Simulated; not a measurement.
# BH3S (triplet): wB97M-V, B2PLYP, RPA-PBE over a scan of the distance B1–H4 along a hydrogen transfer, cc-pVDZ, part 2 of 3

Gaussian basis; cc-pVDZ, all electrons in the functionals, frozen cores in the correlation of double hybrids and RPA. The steps go on from the part before.

## 12. B2PLYP, 1.194 Å

File in.yaml:

```yaml
crystal:
  periodic: [false, false, false]
  atoms:
    - {symbol: B, position_ang: [-2.270406, 0.000000, 0.000000]}
    - {symbol: H, position_ang: [-2.867140, 1.033571, 0.000000]}
    - {symbol: H, position_ang: [-2.867140, -1.033571, 0.000000]}
    - {symbol: H, position_ang: [-1.076941, 0.000000, 0.000000]}
    - {symbol: S, position_ang: [0.979594, 0.000000, 0.000000]}
basis:
  gaussian: {orbitals: cc-pVDZ}
magnetization: {spin_polarized: true, initial_magnetization: 2}
hamiltonian: {xc: {name: B2PLYP}}
correlation: {electrons: outside_noble_gas}
```

The run is started by

```console
$ dft run in.yaml --threads 1 --pin off --events-out ev --progress --plain --max-ram 2393MiB
```

Output, cut to the lines that bear on the results:

```text
Functional definition: B2PLYP
  name "B2PLYP"
  cite "Grimme, J. Chem. Phys. 124, 034108 (2006) doi:10.1063/1.2148954"
  cite "Becke, Phys. Rev. A 38, 3098 (1988) doi:10.1103/PhysRevA.38.3098"
  cite "Lee, Yang & Parr, Phys. Rev. B 37, 785 (1988) doi:10.1103/PhysRevB.37.785"
[...]
451 factors; integrals over basis functions are off by at most 1.4e-3 eV
[...]
mean field -11550.39924333 eV, -424.4693430507 hartree, gradient 3.1e-6 eV, S^2 2.005356; 4 other end points of the search recorded, 0 dependent functions left out
6 core orbitals not correlated: weight in the atoms' cores, before any rotation towards them, 1.000 or more for the frozen orbitals, at most 0.000 for the correlated occupied ones
reference -11550.39938156 eV, -424.4693481305 hartree; 7, 5 occupied and 34, 36 virtual orbitals, 451 factors
second order -6.09842673 eV of doubles, -0.00000000 eV of singles
Total energy: -11552.04595678 eV, -424.5298586537 hartree
```

It took 4.1 s on 1 thread of Arm Neoverse V1, shared host.

From the report: ⟨S²⟩ of the determinant 2.005 (pure triplet: 2.00).

## 13. B2PLYP, 1.290 Å

File in.yaml:

```yaml
crystal:
  periodic: [false, false, false]
  atoms:
    - {symbol: B, position_ang: [-2.272526, 0.000000, 0.000000]}
    - {symbol: H, position_ang: [-2.869260, 1.033571, 0.000000]}
    - {symbol: H, position_ang: [-2.869260, -1.033571, 0.000000]}
    - {symbol: H, position_ang: [-0.982526, 0.000000, 0.000000]}
    - {symbol: S, position_ang: [0.977474, 0.000000, 0.000000]}
basis:
  gaussian: {orbitals: cc-pVDZ}
magnetization: {spin_polarized: true, initial_magnetization: 2}
hamiltonian: {xc: {name: B2PLYP}}
correlation: {electrons: outside_noble_gas}
```

The command is unchanged.

Output, cut to the lines that bear on the results:

```text
Functional definition: B2PLYP
  name "B2PLYP"
  cite "Grimme, J. Chem. Phys. 124, 034108 (2006) doi:10.1063/1.2148954"
  cite "Becke, Phys. Rev. A 38, 3098 (1988) doi:10.1103/PhysRevA.38.3098"
  cite "Lee, Yang & Parr, Phys. Rev. B 37, 785 (1988) doi:10.1103/PhysRevB.37.785"
[...]
453 factors; integrals over basis functions are off by at most 1.3e-3 eV
[...]
mean field -11550.29316894 eV, -424.4654448885 hartree, gradient 8.1e-6 eV, S^2 2.007094; 4 other end points of the search recorded, 0 dependent functions left out
6 core orbitals not correlated: weight in the atoms' cores, before any rotation towards them, 1.000 or more for the frozen orbitals, at most 0.000 for the correlated occupied ones
reference -11550.29330661 eV, -424.4654499478 hartree; 7, 5 occupied and 34, 36 virtual orbitals, 453 factors
second order -6.18599131 eV of doubles, -0.00000000 eV of singles
Total energy: -11551.96352426 eV, -424.5268293144 hartree
```

Run time: 4.1 s. Hardware: 1 thread of Arm Neoverse V1, shared host.

From the report: ⟨S²⟩ of the determinant 2.007 (pure triplet: 2.00).

From 1.194 Å: +0.082 eV.

## 14. B2PLYP, 1.387 Å

File in.yaml:

```yaml
crystal:
  periodic: [false, false, false]
  atoms:
    - {symbol: B, position_ang: [-2.274656, 0.000000, 0.000000]}
    - {symbol: H, position_ang: [-2.871390, 1.033571, 0.000000]}
    - {symbol: H, position_ang: [-2.871390, -1.033571, 0.000000]}
    - {symbol: H, position_ang: [-0.887656, 0.000000, 0.000000]}
    - {symbol: S, position_ang: [0.975344, 0.000000, 0.000000]}
basis:
  gaussian: {orbitals: cc-pVDZ}
magnetization: {spin_polarized: true, initial_magnetization: 2}
hamiltonian: {xc: {name: B2PLYP}}
correlation: {electrons: outside_noble_gas}
```

Launched as before.

Output, cut to the lines that bear on the results:

```text
Functional definition: B2PLYP
  name "B2PLYP"
  cite "Grimme, J. Chem. Phys. 124, 034108 (2006) doi:10.1063/1.2148954"
  cite "Becke, Phys. Rev. A 38, 3098 (1988) doi:10.1103/PhysRevA.38.3098"
  cite "Lee, Yang & Parr, Phys. Rev. B 37, 785 (1988) doi:10.1103/PhysRevB.37.785"
[...]
454 factors; integrals over basis functions are off by at most 1.3e-3 eV
[...]
mean field -11550.06749777 eV, -424.4571516262 hartree, gradient 2.3e-6 eV, S^2 2.010668; 4 other end points of the search recorded, 0 dependent functions left out
6 core orbitals not correlated: weight in the atoms' cores, before any rotation towards them, 1.000 or more for the frozen orbitals, at most 0.000 for the correlated occupied ones
reference -11550.06763483 eV, -424.4571566631 hartree; 7, 5 occupied and 34, 36 virtual orbitals, 454 factors
second order -6.28240843 eV of doubles, -0.00000000 eV of singles
Total energy: -11551.76388511 eV, -424.5194927109 hartree
```

Wall time 4.1 s (1 thread of Arm Neoverse V1, shared host).

From the report: ⟨S²⟩ of the determinant 2.011 (pure triplet: 2.00).

From 1.194 Å: +0.282 eV.

## 15. B2PLYP, 1.483 Å

File in.yaml:

```yaml
crystal:
  periodic: [false, false, false]
  atoms:
    - {symbol: B, position_ang: [-2.276765, 0.000000, 0.000000]}
    - {symbol: H, position_ang: [-2.873498, 1.033571, 0.000000]}
    - {symbol: H, position_ang: [-2.873498, -1.033571, 0.000000]}
    - {symbol: H, position_ang: [-0.793765, 0.000000, 0.000000]}
    - {symbol: S, position_ang: [0.973235, 0.000000, 0.000000]}
basis:
  gaussian: {orbitals: cc-pVDZ}
magnetization: {spin_polarized: true, initial_magnetization: 2}
hamiltonian: {xc: {name: B2PLYP}}
correlation: {electrons: outside_noble_gas}
```

The command is unchanged.

Output, cut to the lines that bear on the results:

```text
Functional definition: B2PLYP
  name "B2PLYP"
  cite "Grimme, J. Chem. Phys. 124, 034108 (2006) doi:10.1063/1.2148954"
  cite "Becke, Phys. Rev. A 38, 3098 (1988) doi:10.1103/PhysRevA.38.3098"
  cite "Lee, Yang & Parr, Phys. Rev. B 37, 785 (1988) doi:10.1103/PhysRevB.37.785"
[...]
455 factors; integrals over basis functions are off by at most 1.1e-3 eV
[...]
mean field -11549.81529518 eV, -424.4478833519 hartree, gradient 7.4e-7 eV, S^2 2.016435; 4 other end points of the search recorded, 0 dependent functions left out
6 core orbitals not correlated: weight in the atoms' cores, before any rotation towards them, 1.000 or more for the frozen orbitals, at most 0.000 for the correlated occupied ones
reference -11549.81543177 eV, -424.4478883717 hartree; 7, 5 occupied and 34, 36 virtual orbitals, 455 factors
second order -6.37015831 eV of doubles, -0.00000000 eV of singles
Total energy: -11551.53537452 eV, -424.5110951016 hartree
```

Run time: 3.9 s. Hardware: 1 thread of Arm Neoverse V1, shared host.

From the report: ⟨S²⟩ of the determinant 2.016 (pure triplet: 2.00).

From 1.194 Å: +0.511 eV.

## 16. B2PLYP, 1.580 Å

File in.yaml:

```yaml
crystal:
  periodic: [false, false, false]
  atoms:
    - {symbol: B, position_ang: [-2.278895, 0.000000, 0.000000]}
    - {symbol: H, position_ang: [-2.875628, 1.033571, 0.000000]}
    - {symbol: H, position_ang: [-2.875628, -1.033571, 0.000000]}
    - {symbol: H, position_ang: [-0.698895, 0.000000, 0.000000]}
    - {symbol: S, position_ang: [0.971105, 0.000000, 0.000000]}
basis:
  gaussian: {orbitals: cc-pVDZ}
magnetization: {spin_polarized: true, initial_magnetization: 2}
hamiltonian: {xc: {name: B2PLYP}}
correlation: {electrons: outside_noble_gas}
```

Same command.

Output, cut to the lines that bear on the results:

```text
Functional definition: B2PLYP
  name "B2PLYP"
  cite "Grimme, J. Chem. Phys. 124, 034108 (2006) doi:10.1063/1.2148954"
  cite "Becke, Phys. Rev. A 38, 3098 (1988) doi:10.1103/PhysRevA.38.3098"
  cite "Lee, Yang & Parr, Phys. Rev. B 37, 785 (1988) doi:10.1103/PhysRevB.37.785"
[...]
456 factors; integrals over basis functions are off by at most 1.2e-3 eV
[...]
mean field -11549.60775325 eV, -424.4402563266 hartree, gradient 6.3e-6 eV, S^2 2.021898; 4 other end points of the search recorded, 0 dependent functions left out
6 core orbitals not correlated: weight in the atoms' cores, before any rotation towards them, 1.000 or more for the frozen orbitals, at most 0.000 for the correlated occupied ones
reference -11549.60788973 eV, -424.4402613423 hartree; 7, 5 occupied and 34, 36 virtual orbitals, 456 factors
second order -6.42530620 eV of doubles, -0.00000000 eV of singles
Total energy: -11551.34272241 eV, -424.5040152672 hartree
```

Wall time 4.5 s (1 thread of Arm Neoverse V1, shared host).

From the report: ⟨S²⟩ of the determinant 2.022 (pure triplet: 2.00).

From 1.194 Å: +0.703 eV.

## 17. B2PLYP, 1.677 Å

File in.yaml:

```yaml
crystal:
  periodic: [false, false, false]
  atoms:
    - {symbol: B, position_ang: [-2.281025, 0.000000, 0.000000]}
    - {symbol: H, position_ang: [-2.877758, 1.033571, 0.000000]}
    - {symbol: H, position_ang: [-2.877758, -1.033571, 0.000000]}
    - {symbol: H, position_ang: [-0.604025, 0.000000, 0.000000]}
    - {symbol: S, position_ang: [0.968975, 0.000000, 0.000000]}
basis:
  gaussian: {orbitals: cc-pVDZ}
magnetization: {spin_polarized: true, initial_magnetization: 2}
hamiltonian: {xc: {name: B2PLYP}}
correlation: {electrons: outside_noble_gas}
```

The command is unchanged.

Output, cut to the lines that bear on the results:

```text
Functional definition: B2PLYP
  name "B2PLYP"
  cite "Grimme, J. Chem. Phys. 124, 034108 (2006) doi:10.1063/1.2148954"
  cite "Becke, Phys. Rev. A 38, 3098 (1988) doi:10.1103/PhysRevA.38.3098"
  cite "Lee, Yang & Parr, Phys. Rev. B 37, 785 (1988) doi:10.1103/PhysRevB.37.785"
[...]
454 factors; integrals over basis functions are off by at most 1.6e-3 eV
[...]
mean field -11549.49564285 eV, -424.4361363456 hartree, gradient 4.9e-7 eV, S^2 2.021708; 2 other end points of the search recorded, 0 dependent functions left out
6 core orbitals not correlated: weight in the atoms' cores, before any rotation towards them, 1.000 or more for the frozen orbitals, at most 0.000 for the correlated occupied ones
reference -11549.49577967 eV, -424.4361413734 hartree; 7, 5 occupied and 34, 36 virtual orbitals, 454 factors
second order -6.42622603 eV of doubles, -0.00000000 eV of singles
Total energy: -11551.23086070 eV, -424.4999044251 hartree
```

It took 3.7 s on 1 thread of Arm Neoverse V1, shared host.

From the report: ⟨S²⟩ of the determinant 2.022 (pure triplet: 2.00).

From 1.194 Å: +0.815 eV.

## 18. B2PLYP, 1.773 Å

File in.yaml:

```yaml
crystal:
  periodic: [false, false, false]
  atoms:
    - {symbol: B, position_ang: [-2.283133, 0.000000, 0.000000]}
    - {symbol: H, position_ang: [-2.879866, 1.033571, 0.000000]}
    - {symbol: H, position_ang: [-2.879866, -1.033571, 0.000000]}
    - {symbol: H, position_ang: [-0.510133, 0.000000, 0.000000]}
    - {symbol: S, position_ang: [0.966867, 0.000000, 0.000000]}
basis:
  gaussian: {orbitals: cc-pVDZ}
magnetization: {spin_polarized: true, initial_magnetization: 2}
hamiltonian: {xc: {name: B2PLYP}}
correlation: {electrons: outside_noble_gas}
```

Launched as before.

Output, cut to the lines that bear on the results:

```text
Functional definition: B2PLYP
  name "B2PLYP"
  cite "Grimme, J. Chem. Phys. 124, 034108 (2006) doi:10.1063/1.2148954"
  cite "Becke, Phys. Rev. A 38, 3098 (1988) doi:10.1103/PhysRevA.38.3098"
  cite "Lee, Yang & Parr, Phys. Rev. B 37, 785 (1988) doi:10.1103/PhysRevB.37.785"
[...]
454 factors; integrals over basis functions are off by at most 1.8e-3 eV
[...]
mean field -11549.46723815 eV, -424.4350924919 hartree, gradient 6.7e-6 eV, S^2 2.016224; 2 other end points of the search recorded, 0 dependent functions left out
6 core orbitals not correlated: weight in the atoms' cores, before any rotation towards them, 1.000 or more for the frozen orbitals, at most 0.000 for the correlated occupied ones
reference -11549.46737553 eV, -424.4350975407 hartree; 7, 5 occupied and 34, 36 virtual orbitals, 454 factors
second order -6.37365152 eV of doubles, -0.00000000 eV of singles
Total energy: -11551.18826144 eV, -424.4983389315 hartree
```

Wall time 3.9 s (1 thread of Arm Neoverse V1, shared host).

From the report: ⟨S²⟩ of the determinant 2.016 (pure triplet: 2.00).

From 1.194 Å: +0.858 eV.

## 19. B2PLYP, 1.870 Å

File in.yaml:

```yaml
crystal:
  periodic: [false, false, false]
  atoms:
    - {symbol: B, position_ang: [-2.285263, 0.000000, 0.000000]}
    - {symbol: H, position_ang: [-2.881996, 1.033571, 0.000000]}
    - {symbol: H, position_ang: [-2.881996, -1.033571, 0.000000]}
    - {symbol: H, position_ang: [-0.415263, 0.000000, 0.000000]}
    - {symbol: S, position_ang: [0.964737, 0.000000, 0.000000]}
basis:
  gaussian: {orbitals: cc-pVDZ}
magnetization: {spin_polarized: true, initial_magnetization: 2}
hamiltonian: {xc: {name: B2PLYP}}
correlation: {electrons: outside_noble_gas}
```

Launched as before.

Output, cut to the lines that bear on the results:

```text
Functional definition: B2PLYP
  name "B2PLYP"
  cite "Grimme, J. Chem. Phys. 124, 034108 (2006) doi:10.1063/1.2148954"
  cite "Becke, Phys. Rev. A 38, 3098 (1988) doi:10.1103/PhysRevA.38.3098"
  cite "Lee, Yang & Parr, Phys. Rev. B 37, 785 (1988) doi:10.1103/PhysRevB.37.785"
[...]
457 factors; integrals over basis functions are off by at most 1.8e-3 eV
[...]
mean field -11549.44175374 eV, -424.4341559571 hartree, gradient 8.0e-6 eV, S^2 2.010765; 4 other end points of the search recorded, 0 dependent functions left out
6 core orbitals not correlated: weight in the atoms' cores, before any rotation towards them, 1.000 or more for the frozen orbitals, at most 0.000 for the correlated occupied ones
reference -11549.44189171 eV, -424.4341610273 hartree; 7, 5 occupied and 34, 36 virtual orbitals, 457 factors
second order -6.28741933 eV of doubles, -0.00000000 eV of singles
Total energy: -11551.13949493 eV, -424.4965467950 hartree
```

Run time: 4.1 s. Hardware: 1 thread of Arm Neoverse V1, shared host.

From the report: ⟨S²⟩ of the determinant 2.011 (pure triplet: 2.00).

From 1.194 Å: +0.906 eV.

## 20. RPA-PBE, 1.110 Å

File in.yaml:

```yaml
crystal:
  periodic: [false, false, false]
  atoms:
    - {symbol: B, position_ang: [-2.268574, 0.000000, 0.000000]}
    - {symbol: H, position_ang: [-2.865307, 1.033571, 0.000000]}
    - {symbol: H, position_ang: [-2.865307, -1.033571, 0.000000]}
    - {symbol: H, position_ang: [-1.158574, 0.000000, 0.000000]}
    - {symbol: S, position_ang: [0.981426, 0.000000, 0.000000]}
basis:
  gaussian: {orbitals: cc-pVDZ}
magnetization: {spin_polarized: true, initial_magnetization: 2}
hamiltonian: {xc: {name: PBE}}
correlation: {method: rpa, electrons: outside_noble_gas}
```

Same command.

Output, cut to the lines that bear on the results:

```text
Functional definition: PBE
  name "PBE"
  cite "Perdew, Burke & Ernzerhof, Phys. Rev. Lett. 77, 3865 (1996) doi:10.1103/PhysRevLett.77.3865"
  parent pbe
[...]
451 factors; integrals over basis functions are off by at most 1.3e-3 eV
[...]
mean field -11550.28199781 eV, -424.4650343571 hartree, gradient 8.7e-6 eV, S^2 2.002797; 13 other end points of the search recorded, 0 dependent functions left out
6 core orbitals not correlated: weight in the atoms' cores, before any rotation towards them, 1.000 or more for the frozen orbitals, at most 0.000 for the correlated occupied ones
reference -11533.62660088 eV, -423.8529598094 hartree; 7, 5 occupied and 34, 36 virtual orbitals, 451 factors
Total energy: -11543.77528603 eV, -424.2259171098 hartree
```

Wall time 11 s (1 thread of Arm Neoverse V1, shared host).

From the report: ⟨S²⟩ of the determinant 2.003 (pure triplet: 2.00).

## 21. RPA-PBE, 1.194 Å

File in.yaml:

```yaml
crystal:
  periodic: [false, false, false]
  atoms:
    - {symbol: B, position_ang: [-2.270406, 0.000000, 0.000000]}
    - {symbol: H, position_ang: [-2.867140, 1.033571, 0.000000]}
    - {symbol: H, position_ang: [-2.867140, -1.033571, 0.000000]}
    - {symbol: H, position_ang: [-1.076941, 0.000000, 0.000000]}
    - {symbol: S, position_ang: [0.979594, 0.000000, 0.000000]}
basis:
  gaussian: {orbitals: cc-pVDZ}
magnetization: {spin_polarized: true, initial_magnetization: 2}
hamiltonian: {xc: {name: PBE}}
correlation: {method: rpa, electrons: outside_noble_gas}
```

Launched as before.

Output, cut to the lines that bear on the results:

```text
Functional definition: PBE
  name "PBE"
  cite "Perdew, Burke & Ernzerhof, Phys. Rev. Lett. 77, 3865 (1996) doi:10.1103/PhysRevLett.77.3865"
  parent pbe
[...]
451 factors; integrals over basis functions are off by at most 1.4e-3 eV
[...]
mean field -11550.44760388 eV, -424.4711202679 hartree, gradient 6.7e-6 eV, S^2 2.003017; 13 other end points of the search recorded, 0 dependent functions left out
6 core orbitals not correlated: weight in the atoms' cores, before any rotation towards them, 1.000 or more for the frozen orbitals, at most 0.000 for the correlated occupied ones
reference -11533.64279613 eV, -423.8535549739 hartree; 7, 5 occupied and 34, 36 virtual orbitals, 451 factors
Total energy: -11543.87701397 eV, -424.2296555426 hartree
```

Wall time 11 s (1 thread of Arm Neoverse V1, shared host).

From the report: ⟨S²⟩ of the determinant 2.003 (pure triplet: 2.00).

## 22. RPA-PBE, 1.290 Å

File in.yaml:

```yaml
crystal:
  periodic: [false, false, false]
  atoms:
    - {symbol: B, position_ang: [-2.272526, 0.000000, 0.000000]}
    - {symbol: H, position_ang: [-2.869260, 1.033571, 0.000000]}
    - {symbol: H, position_ang: [-2.869260, -1.033571, 0.000000]}
    - {symbol: H, position_ang: [-0.982526, 0.000000, 0.000000]}
    - {symbol: S, position_ang: [0.977474, 0.000000, 0.000000]}
basis:
  gaussian: {orbitals: cc-pVDZ}
magnetization: {spin_polarized: true, initial_magnetization: 2}
hamiltonian: {xc: {name: PBE}}
correlation: {method: rpa, electrons: outside_noble_gas}
```

Launched as before.

Output, cut to the lines that bear on the results:

```text
Functional definition: PBE
  name "PBE"
  cite "Perdew, Burke & Ernzerhof, Phys. Rev. Lett. 77, 3865 (1996) doi:10.1103/PhysRevLett.77.3865"
  parent pbe
[...]
453 factors; integrals over basis functions are off by at most 1.3e-3 eV
[...]
mean field -11550.44395676 eV, -424.4709862388 hartree, gradient 9.2e-6 eV, S^2 2.003430; 12 other end points of the search recorded, 0 dependent functions left out
6 core orbitals not correlated: weight in the atoms' cores, before any rotation towards them, 1.000 or more for the frozen orbitals, at most 0.000 for the correlated occupied ones
reference -11533.44582872 eV, -423.8463165552 hartree; 7, 5 occupied and 34, 36 virtual orbitals, 453 factors
Total energy: -11543.78879161 eV, -424.2264134305 hartree
```

Run time: 9.5 s. Hardware: 1 thread of Arm Neoverse V1, shared host.

From the report: ⟨S²⟩ of the determinant 2.003 (pure triplet: 2.00).

From 1.194 Å: +0.088 eV.

## 23. RPA-PBE, 1.387 Å

File in.yaml:

```yaml
crystal:
  periodic: [false, false, false]
  atoms:
    - {symbol: B, position_ang: [-2.274656, 0.000000, 0.000000]}
    - {symbol: H, position_ang: [-2.871390, 1.033571, 0.000000]}
    - {symbol: H, position_ang: [-2.871390, -1.033571, 0.000000]}
    - {symbol: H, position_ang: [-0.887656, 0.000000, 0.000000]}
    - {symbol: S, position_ang: [0.975344, 0.000000, 0.000000]}
basis:
  gaussian: {orbitals: cc-pVDZ}
magnetization: {spin_polarized: true, initial_magnetization: 2}
hamiltonian: {xc: {name: PBE}}
correlation: {method: rpa, electrons: outside_noble_gas}
```

The command is unchanged.

Output, cut to the lines that bear on the results:

```text
Functional definition: PBE
  name "PBE"
  cite "Perdew, Burke & Ernzerhof, Phys. Rev. Lett. 77, 3865 (1996) doi:10.1103/PhysRevLett.77.3865"
  parent pbe
[...]
454 factors; integrals over basis functions are off by at most 1.3e-3 eV
[...]
mean field -11550.32759708 eV, -424.4667100995 hartree, gradient 3.3e-6 eV, S^2 2.004064; 15 other end points of the search recorded, 0 dependent functions left out
6 core orbitals not correlated: weight in the atoms' cores, before any rotation towards them, 1.000 or more for the frozen orbitals, at most 0.000 for the correlated occupied ones
reference -11533.13036359 eV, -423.8347234254 hartree; 7, 5 occupied and 34, 36 virtual orbitals, 454 factors
Total energy: -11543.58291463 eV, -424.2188475911 hartree
```

Wall time 16 s (1 thread of Arm Neoverse V1, shared host).

From the report: ⟨S²⟩ of the determinant 2.004 (pure triplet: 2.00).

From 1.194 Å: +0.294 eV.

## 24. RPA-PBE, 1.483 Å

File in.yaml:

```yaml
crystal:
  periodic: [false, false, false]
  atoms:
    - {symbol: B, position_ang: [-2.276765, 0.000000, 0.000000]}
    - {symbol: H, position_ang: [-2.873498, 1.033571, 0.000000]}
    - {symbol: H, position_ang: [-2.873498, -1.033571, 0.000000]}
    - {symbol: H, position_ang: [-0.793765, 0.000000, 0.000000]}
    - {symbol: S, position_ang: [0.973235, 0.000000, 0.000000]}
basis:
  gaussian: {orbitals: cc-pVDZ}
magnetization: {spin_polarized: true, initial_magnetization: 2}
hamiltonian: {xc: {name: PBE}}
correlation: {method: rpa, electrons: outside_noble_gas}
```

Launched as before.

Output, cut to the lines that bear on the results:

```text
Functional definition: PBE
  name "PBE"
  cite "Perdew, Burke & Ernzerhof, Phys. Rev. Lett. 77, 3865 (1996) doi:10.1103/PhysRevLett.77.3865"
  parent pbe
[...]
455 factors; integrals over basis functions are off by at most 1.1e-3 eV
[...]
mean field -11550.17527299 eV, -424.4611122923 hartree, gradient 3.4e-6 eV, S^2 2.004848; 14 other end points of the search recorded, 0 dependent functions left out
6 core orbitals not correlated: weight in the atoms' cores, before any rotation towards them, 1.000 or more for the frozen orbitals, at most 0.000 for the correlated occupied ones
reference -11532.80646472 eV, -423.8228203614 hartree; 7, 5 occupied and 34, 36 virtual orbitals, 455 factors
Total energy: -11543.34875110 eV, -424.2102422402 hartree
```

Wall time 12 s (1 thread of Arm Neoverse V1, shared host).

From the report: ⟨S²⟩ of the determinant 2.005 (pure triplet: 2.00).

From 1.194 Å: +0.528 eV.

[end of part 2 of 3]
